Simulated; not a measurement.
Spinel CdIn2S4 was calculated with PBE-D4 (plane waves, PAW).

Numerical settings: plane-wave cutoff 520 eV, 6×6×6 k mesh, Fermi–Dirac smearing 0.01 eV, scalar-relativistic PAW data made under PBE.

Energies at three volumes about the minimum:

```tsv
V (Å³/atom)	E − E_lowest (meV/atom)
22.586	2.08
23.047	0.00
23.508	1.98
```

Task: Fit a parabola by hand: where is the minimum, what lattice constant follows, and what is the bulk modulus?

Result: Slopes: (0.00 − 2.08)/(23.047 − 22.586) = -4.512 and (1.98 − 0.00)/(23.508 − 23.047) = 4.295 meV/Å³. Curvature E″ = 2 × (4.295 − (-4.512))/(23.508 − 22.586) = 19.104 meV/Å⁶. From the middle of the first interval, the slope vanishes at V0 = 22.8165 − (-4.512)/19.104 = 23.053 Å³/atom. B = V0 E″ = 23.053 × 19.104 meV/Å³ × 0.1602 GPa per meV/Å³ = 70.6 GPa. With 56 atoms in the cube, a = (56 × 23.053)^(1/3) = 10.889 Å. The full Birch–Murnaghan fit to all volumes gives V0 = 23.044 Å³/atom and B0 = 70.5 GPa.

Shape and atoms are relaxed at each volume.

Measured, for comparison: bulk modulus 78 GPa (temperature not stated, not corrected to a static lattice, high-pressure X-ray diffraction (their note d); as tabulated in Krasnenko and Brik (2014), arXiv:1310.3228); lattice constant a 10.838 Å (temperature not stated, not corrected to a static lattice; as tabulated in Krasnenko and Brik (2014), arXiv:1310.3228). Computed (rounded) less measured: bulk modulus -10 %.

Note: the bulk modulus comes from volumes at which shape and atoms were relaxed.

The program is a code for electronic structure.
